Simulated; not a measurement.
fcc Ir, treated with LDA (PAW).

Numerical settings: plane-wave cutoff 520 eV, 30×30×30 k mesh, Fermi–Dirac smearing 0.076 eV (set by the program), no spin polarisation, scalar-relativistic PAW data made under PBE.

The cell has the measured lattice: a = b = c = 3.839 Å, α = β = γ = 90.00°.

Q: What does this level give for the elastic constant C44, elastic constant C11, Voigt–Reuss–Hill bulk modulus and elastic constant C12?

A: 
* **elastic constant C44**: 268 GPa
* **elastic constant C11**: 612 GPa
* **Voigt–Reuss–Hill bulk modulus**: 362 GPa
* **elastic constant C12**: 237 GPa

Measured, for comparison: elastic constant C44 262 GPa, elastic constant C11 590 GPa, elastic constant C12 249 GPa (temperature not stated, no zero-point or thermal correction; as tabulated in Mehl and Papaconstantopoulos (1996), arXiv:mtrl-th/9602003). Computed (rounded) less measured: elastic constant C44 +2 %, elastic constant C11 +4 %, elastic constant C12 -5 %.

Note: the cell is held at the measured lattice, which is larger than this level's own. It is thus under a tension of about 8 GPa, which makes it softer than at this level's own lattice, so the closeness to measurement rests partly on the choice of cell.

Elastic constants are with the ions relaxed.

Spin–orbit coupling is not included.

Static lattice: no zero-point or thermal effects.

It cost around 4 core-minutes (rough) of CPU time.

The program is a first-principles code.
